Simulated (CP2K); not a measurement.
# A workflow on C3H6O2 (methyl acetate), part 2 of 2

CP2K 2026.2. Earlier steps stand in the parts before.

## (3) A short trajectory at MNDO (LANGEVIN dynamics) (run 2)

molecule.inp reads:

```
&GLOBAL
    PROJECT molecule
    RUN_TYPE MD
    PRINT_LEVEL LOW
    SEED 4160
&END GLOBAL

&MOTION
    &MD
        ENSEMBLE LANGEVIN
        STEPS 80
        TIMESTEP 0.5
        TEMPERATURE 500
        &LANGEVIN
            GAMMA 0.01
        &END LANGEVIN
    &END MD
    &PRINT
        &TRAJECTORY
            &EACH
                MD 1
            &END EACH
        &END TRAJECTORY
        &FORCES ON
            &EACH
                MD 1
            &END EACH
        &END FORCES
        &RESTART OFF
        &END RESTART
        &RESTART_HISTORY OFF
        &END RESTART_HISTORY
    &END PRINT
&END MOTION

&FORCE_EVAL
    METHOD QUICKSTEP
    &DFT
        &QS
            METHOD MNDO
            EPS_DEFAULT 1.0E-10
            &SE
                &COULOMB
                    CUTOFF [angstrom] 50
                    RC_RANGE [angstrom] 0
                &END COULOMB
                &EXCHANGE
                    CUTOFF [angstrom] 50
                    RC_RANGE [angstrom] 0
                &END EXCHANGE
            &END SE
        &END QS
        &POISSON
            PERIODIC NONE
            POISSON_SOLVER ANALYTIC
        &END POISSON
        &SCF
            SCF_GUESS ATOMIC
            EPS_SCF 1.0E-06
            MAX_SCF 80
            ADDED_MOS 8
            &DIAGONALIZATION
                ALGORITHM STANDARD
            &END DIAGONALIZATION
            &MIXING
                METHOD DIRECT_P_MIXING
                ALPHA 0.4
            &END MIXING
        &END SCF
        &PRINT
            &MOMENTS
                PERIODIC F
                REFERENCE COM
                MAX_MOMENT 1
            &END MOMENTS
            &MULLIKEN OFF
            &END MULLIKEN
            &HIRSHFELD OFF
            &END HIRSHFELD
        &END PRINT
    &END DFT
    &SUBSYS
        &CELL
            ABC 14.7 13.8 12.3
            PERIODIC NONE
        &END CELL
        &COORD
            SCALED T
            C    0.40199299   0.58189174   0.53793711
            O    0.46123789   0.50427913   0.51706386
            C    0.54343578   0.51121210   0.46659037
            C    0.59247952   0.41443304   0.45550598
            O    0.57109694   0.59038688   0.43513305
            H    0.43310816   0.63750080   0.59227858
            H    0.37851925   0.61809993   0.46183825
            H    0.34148782   0.55053855   0.57997264
            H    0.60588388   0.38233522   0.53655102
            H    0.65851218   0.42433065   0.41348329
            H    0.55112313   0.36249920   0.40772142
        &END COORD
    &END SUBSYS
&END FORCE_EVAL
```

The run is started by

```bash
OMP_NUM_THREADS=1 cp2k.psmp -i molecule.inp > molecule.out 2>&1
```

What it wrote:

```text
CP2K| version string:                                       CP2K version 2026.2
 CP2K| Input file name                                              molecule.inp

 GLOBAL| Basis set file name                                           BASIS_SET
 GLOBAL| Potential file name                                           POTENTIAL
 GLOBAL| Coordinate file name                                      __STD_INPUT__
 GLOBAL| Method name                                                        CP2K
 GLOBAL| Project name                                                   molecule
 GLOBAL| Run type                                                             MD
 GLOBAL| FFT library                                                       FFTW3
 GLOBAL| Diagonalization library                                       ScaLAPACK
 GLOBAL| Global print level                                                  LOW
 GLOBAL| Total number of message passing processes                             1
 GLOBAL| Number of threads for this process                                    1
 GLOBAL| CPU model name                                 Intel(R) Xeon(R) 6975P-C

 GENERATE|  Preliminary Number of Bonds generated:                             0
 GENERATE|  Achieved consistency in connectivity generation.

                                   2008 - 2015

 SEMIEMPIRICAL|                             Coulomb Integral cutoff/taper values
 SEMIEMPIRICAL| Cutoff [a.u.]                                             94.486
 SEMIEMPIRICAL| Taper  [a.u.]                                             94.486
 SEMIEMPIRICAL| Range  [a.u.]                                              0.000

 SEMIEMPIRICAL|                            Exchange Integral cutoff/taper values
 SEMIEMPIRICAL| Cutoff [a.u.]                                             94.486
 SEMIEMPIRICAL| Taper  [a.u.]                                             94.486
 SEMIEMPIRICAL| Range  [a.u.]                                              0.000

 TOTAL NUMBERS AND MAXIMUM NUMBERS

  Total number of            - Atomic kinds:                                   3
                             - Atoms:                                         11
                             - Shell sets:                                    16
                             - Shells:                                        16
                             - Primitive Cartesian functions:                 96
                             - Cartesian basis functions:                     26
                             - Spherical basis functions:                     26

  Maximum angular momentum of the orbital basis functions:                     1

 SCF PARAMETERS         Density guess:                                    ATOMIC
                        --------------------------------------------------------
                        max_scf:                                              80
                        max_scf_history:                                       0
                        max_diis:                                              4
                        --------------------------------------------------------
                        eps_scf:                                        1.00E-06
                        eps_scf_history:                                0.00E+00
                        eps_diis:                                       1.00E-01
                        eps_eigval:                                     1.00E-05
                        --------------------------------------------------------
                        level_shift [a.u.]:                             0.000000
                        added MOs                                         8    0
                        --------------------------------------------------------
                        Mixing method:                           DIRECT_P_MIXING
                        --------------------------------------------------------
                        No outer SCF

 LD| Parameters for Langevin dynamics
 LD| Gamma [1/fs]                                                      1.000E-02
 LD| Noisy Gamma [1/fs]                                                0.000E+00
 LD| Shadow Gamma [1/fs]                                               0.000E+00
 LD| Variance [a.u.]                                                   1.583E-05

 MD_PAR| Molecular dynamics protocol (MD input parameters)
 MD_PAR| Ensemble type                                                  LANGEVIN
 MD_PAR| Number of time steps                                                 80
 MD_PAR| Time step [fs]                                                 0.500000
 MD_PAR| Temperature [K]                                              500.000000
 MD_PAR| Temperature tolerance [K]                                      0.000000
 MD_PAR| Print MD information every                                    1 step(s)
 MD_PAR| File type   Print frequency [steps]                          File names
 MD_PAR| Coordinates          1                               molecule-pos-1.xyz
 MD_PAR| Velocities           1                               molecule-vel-1.xyz
 MD_PAR| Energies             1                                  molecule-1.ener
 MD_PAR| Dump                20                               molecule-1.restart

[... 56 lines left out ...]
  *** SCF run converged in    16 steps ***
[... 56 lines left out ...]
  *** SCF run converged in    10 steps ***
[... 60 lines left out ...]
  *** SCF run converged in    10 steps ***
[... 60 lines left out ...]
  *** SCF run converged in    10 steps ***
[... 60 lines left out ...]
  *** SCF run converged in    10 steps ***
[... 60 lines left out ...]
  *** SCF run converged in    10 steps ***
[... 60 lines left out ...]
  *** SCF run converged in    10 steps ***
[... 60 lines left out ...]
  *** SCF run converged in    10 steps ***
[... 60 lines left out ...]
  *** SCF run converged in    10 steps ***
[... 60 lines left out ...]
  *** SCF run converged in    10 steps ***
[... 60 lines left out ...]
  *** SCF run converged in    10 steps ***
[... 60 lines left out ...]
  *** SCF run converged in    10 steps ***
[... 60 lines left out ...]
  *** SCF run converged in    10 steps ***
[... 60 lines left out ...]
  *** SCF run converged in    10 steps ***
[... 60 lines left out ...]
  *** SCF run converged in    10 steps ***
[... 60 lines left out ...]
  *** SCF run converged in    10 steps ***
[... 60 lines left out ...]
  *** SCF run converged in    10 steps ***
[... 60 lines left out ...]
  *** SCF run converged in    10 steps ***
[... 60 lines left out ...]
  *** SCF run converged in    10 steps ***
[... 60 lines left out ...]
  *** SCF run converged in    10 steps ***
[... 60 lines left out ...]
  *** SCF run converged in    10 steps ***
[... 60 lines left out ...]
  *** SCF run converged in    10 steps ***
[... 49 lines left out ...]
  *** SCF run converged in    10 steps ***
[... 60 lines left out ...]
  *** SCF run converged in    10 steps ***
[... 60 lines left out ...]
  *** SCF run converged in    10 steps ***
[... 60 lines left out ...]
  *** SCF run converged in    10 steps ***
[... 60 lines left out ...]
  *** SCF run converged in    10 steps ***
[... 60 lines left out ...]
  *** SCF run converged in    10 steps ***
[... 60 lines left out ...]
  *** SCF run converged in    10 steps ***
[... 60 lines left out ...]
  *** SCF run converged in    10 steps ***
[... 60 lines left out ...]
  *** SCF run converged in    10 steps ***
[... 60 lines left out ...]
  *** SCF run converged in    10 steps ***
[... 60 lines left out ...]
  *** SCF run converged in    10 steps ***
[... 60 lines left out ...]
  *** SCF run converged in    10 steps ***
[... 60 lines left out ...]
  *** SCF run converged in    10 steps ***
[... 60 lines left out ...]
  *** SCF run converged in    10 steps ***
[... 60 lines left out ...]
  *** SCF run converged in    10 steps ***
[... 60 lines left out ...]
  *** SCF run converged in    10 steps ***
[... 60 lines left out ...]
  *** SCF run converged in    10 steps ***
[... 60 lines left out ...]
  *** SCF run converged in    10 steps ***
[... 60 lines left out ...]
  *** SCF run converged in    10 steps ***
[... 60 lines left out ...]
  *** SCF run converged in    10 steps ***
[... 60 lines left out ...]
  *** SCF run converged in    10 steps ***
[... 60 lines left out ...]
  *** SCF run converged in    10 steps ***
[... 1 line left out ...]
  Core-core repulsion energy [eV]:                           2372.50121930145451
  Core Hamiltonian energy [eV]:                             -1779.82695225293037
  Two-electron integral energy [eV]:                        -3411.97366648830803
  Electronic energy [eV]:                                   -3485.81378549708415

  Total energy [eV]:                                        -1113.31256619562987

  Atomic reference energy [eV]:                              1109.62954279898054
  Heat of formation [kcal/mol]:                               -84.93254393362477

 SE_DIPOLE| Dipole type                                             non-periodic
 SE_DIPOLE| Moment [a.u.]           0.34081637       0.66401360      -0.13116981
 SE_DIPOLE| Moment [Debye]          0.86626873       1.68775407      -0.33340038
 SE_DIPOLE| Derivative [a.u.]      -0.00005790       0.00002670       0.00012480

 ENERGY| Total FORCE_EVAL ( QS ) energy [hartree]            -40.913485769941623

 MD| ***************************************************************************
 MD| Step number                                                              79
 MD| Time [fs]                                                         39.500000
 MD| Conserved quantity [hartree]                            -0.408934771198E+02
 MD| ---------------------------------------------------------------------------
 MD|                                          Instantaneous             Averages
 MD| CPU time per MD step [s]                      0.016727             0.018917
 MD| Energy drift per atom [K]           0.362887687088E+03   0.184533634031E+03
 MD| Potential energy [hartree]         -0.409134857699E+02  -0.409168457609E+02
 MD| Kinetic energy [hartree]            0.200086501237E-01   0.171460913083E-01
 MD| Temperature [K]                             468.016626           401.059329
 MD| ***************************************************************************
 MD| Estimated peak process memory after this step [MiB]                     190

 --------------------------
 MD STEP:           80 / 80
 --------------------------

 Extrapolation method: ASPC

 Number of electrons:                                                         30
 Number of occupied orbitals:                                                 15
 Number of molecular orbitals:                                                23

 Number of orbital functions:                                                 26
 Number of independent orbital functions:                                     26

 SCF WAVEFUNCTION OPTIMIZATION

  Step     Update method      Time    Convergence         Total energy    Change
  ------------------------------------------------------------------------------
     1 P_Mix/Diag. 0.40E+00    0.0     0.00429861       -40.9136814471 -4.09E+01
     2 P_Mix/Diag. 0.40E+00    0.0     0.00335714       -40.9137125306 -3.11E-05
     3 DIIS/Diag.  0.55E-03    0.0     0.00446684       -40.9137360999 -2.36E-05
     4 DIIS/Diag.  0.19E-03    0.0     0.00030558       -40.9137888458 -5.27E-05
     5 DIIS/Diag.  0.34E-03    0.0     0.00019450       -40.9137883133  5.32E-07
     6 DIIS/Diag.  0.25E-03    0.0     0.00050952       -40.9137886908 -3.78E-07
     7 DIIS/Diag.  0.95E-05    0.0     0.00004103       -40.9137891270 -4.36E-07
     8 DIIS/Diag.  0.28E-05    0.0     0.00001636       -40.9137891277 -6.86E-10
     9 DIIS/Diag.  0.33E-06    0.0     0.00000142       -40.9137891278 -8.65E-11
    10 DIIS/Diag.  0.11E-06    0.0     0.00000020       -40.9137891278 -2.73E-12

  *** SCF run converged in    10 steps ***

  Core-core repulsion energy [eV]:                           2375.55358609981386
  Core Hamiltonian energy [eV]:                             -1780.36260724410567
  Two-electron integral energy [eV]:                        -3417.02359967482289
  Electronic energy [eV]:                                   -3488.87440708151689

  Total energy [eV]:                                        -1113.32082098170326

  Atomic reference energy [eV]:                              1109.62954279898054
  Heat of formation [kcal/mol]:                               -85.12290383779444

 SE_DIPOLE| Dipole type                                             non-periodic
 SE_DIPOLE| Moment [a.u.]           0.33301261       0.65842946      -0.12693027
 SE_DIPOLE| Moment [Debye]          0.84643354       1.67356061      -0.32262455
 SE_DIPOLE| Derivative [a.u.]      -0.00005052      -0.00001084       0.00014829

 ENERGY| Total FORCE_EVAL ( QS ) energy [hartree]            -40.913789127761113

 MD| ***************************************************************************
 MD| Step number                                                              80
 MD| Time [fs]                                                         40.000000
 MD| Conserved quantity [hartree]                            -0.408934277268E+02
 MD| ---------------------------------------------------------------------------
 MD|                                          Instantaneous             Averages
 MD| CPU time per MD step [s]                      0.017175             0.018896
 MD| Energy drift per atom [K]           0.364305602343E+03   0.186780783635E+03
 MD| Potential energy [hartree]         -0.409137891278E+02  -0.409168075530E+02
 MD| Kinetic energy [hartree]            0.203614009768E-01   0.171862826792E-01
 MD| Temperature [K]                             476.267720           401.999434
 MD| ***************************************************************************
 MD| Estimated peak process memory after this step [MiB]                     190

 MEMORY| Estimated peak process memory [MiB]                                 190

 -------------------------------------------------------------------------------
 -                                                                             -
 -                                T I M I N G                                  -
 -                                                                             -
 -------------------------------------------------------------------------------
 SUBROUTINE                       CALLS  ASD         SELF TIME        TOTAL TIME
                                MAXIMUM       AVERAGE  MAXIMUM  AVERAGE  MAXIMUM
 CP2K                                 1  1.0    0.003    0.003    1.522    1.522
 qs_mol_dyn_low                       1  2.0    0.005    0.005    1.515    1.515
 qs_forces                           81  4.0    0.004    0.004    1.359    1.359
 velocity_verlet                     80  3.0    0.010    0.010    1.348    1.348
 qs_energies                         81  5.0    0.003    0.003    1.238    1.238
 scf_env_do_scf                      81  6.0    0.002    0.002    1.096    1.096
 scf_env_do_scf_inner_loop          807  7.0    0.037    0.037    1.093    1.093
 qs_scf_new_mos                     807  8.0    0.007    0.007    0.789    0.789
 calculate_dm_sparse                887  9.0    0.003    0.003    0.471    0.471
 cp_dbcsr_plus_fm_fm_t              887 10.0    0.007    0.007    0.466    0.466
 dbcsr_multiply_generic             887 11.0    0.022    0.022    0.346    0.346
 rebuild_ks_matrix                  888  8.7    0.001    0.001    0.254    0.254
 build_se_fock_matrix               888  9.7    0.006    0.006    0.253    0.253
 qs_ks_update_qs_env                807  8.0    0.003    0.003    0.210    0.210
 make_m2s                          1774 12.0    0.012    0.012    0.185    0.185
 -------------------------------------------------------------------------------

 -------------------------------------------------------------------------------
```

It took 2.4 s on 1 thread of Intel Xeon 6975P-C (Granite Rapids), shared host; peak memory 0.19 GiB.

Steps, from the record of the run:

```
step  potential energy change (eV)  largest force (eV/Å)  temperature (K)
   0                        0.0000                0.0199              500
   4                        0.1234                1.6694              416
   8                        0.2245                2.5612              314
  12                        0.2987                2.5063              284
  16                        0.3350                2.1977              301
  20                        0.2670                3.0549              371
  24                        0.3116                3.0358              366
  28                        0.3691                2.3287              317
  32                        0.4883                3.0524              235
  36                        0.4556                2.6662              292
  40                        0.2659                1.7721              443
  44                        0.2269                1.9070              445
  48                        0.2260                2.1423              419
  52                        0.2848                2.5196              374
  56                        0.3280                2.5391              364
  60                        0.2250                2.3006              516
  64                        0.2321                2.3229              540
  68                        0.1912                1.4183              543
  72                        0.2988                2.1665              565
  76                        0.4267                2.9776              442
  80                        0.3729                2.6631              476
```

## (4) Summary of results

The summary covers parts 1 to 2.

| quantity | value |
| --- | --- |
| run 1, MNDO: total energy at the end | -40.92749 Eh |
| run 1, MNDO: dipole moment | 1.75 D |
| run 1, MNDO: heat of formation | -93.7 kcal/mol |
| run 2, MNDO: potential energy of the last frame | -40.91379 Eh |

**Reading.** The optimisation (run 1, MNDO) took 26 steps. At MNDO: The measured heat of formation at 298 K is -98.8 kcal/mol (CRC Handbook of Chemistry and Physics); the method is off by +5.1 kcal/mol. The run spans only 40 fs, so it is not equilibrated: the temperature averages 465 K over its second half, against 500 K at the start.
